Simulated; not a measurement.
For HfO2 (P2₁/c, No. 14), rVV10 (plane waves, PAW) gives:

| Property | Result |
|---|---|
| volume per atom | 11.95 Å³/atom |
| bulk modulus | 180 GPa |
| cohesive energy | 7.87 eV/atom |
| band gap | 3.95 eV |

Problem. What does r²SCAN (plane waves, PAW) give for the same quantities?

Solution. 
- equilibrium volume per atom: 11.53 Å³/atom (decreases by 3.5 %)
- bulk modulus: 191 GPa (grows by 6.1 %)
- cohesive energy: 7.82 eV/atom (drops by 0.05 eV/atom)
- band gap: 4.59 eV (increases by 0.64 eV)

For comparison: band gap 5.7 eV (measured, temperature not stated, no zero-point or thermal correction, our sources range from 5.70 to 5.84; as tabulated in Choudhary et al. (2018), arXiv:1804.01032).

Changes are worked out from the printed values.

Unless a cell is named, each level is at its own relaxed cell (rVV10 11.95, r²SCAN 11.53 Å³/atom).

Levels without +SOC leave out spin–orbit coupling, which shifts energies and cells of such heavy elements.

Levels without +SOC have no spin–orbit coupling; where heavier elements are present it shifts gaps, mostly down, and can invert bands. Density-functional gaps are differences of (generalised) Kohn–Sham levels.

Caveats: the relaxation could not lower the start's symmetry, so the cell can be a saddle point above a distorted one (rVV10, r²SCAN). The program's density-functional and Hartree–Fock values are scalar-relativistic unless marked +SOC, with PAW data made under PBE.
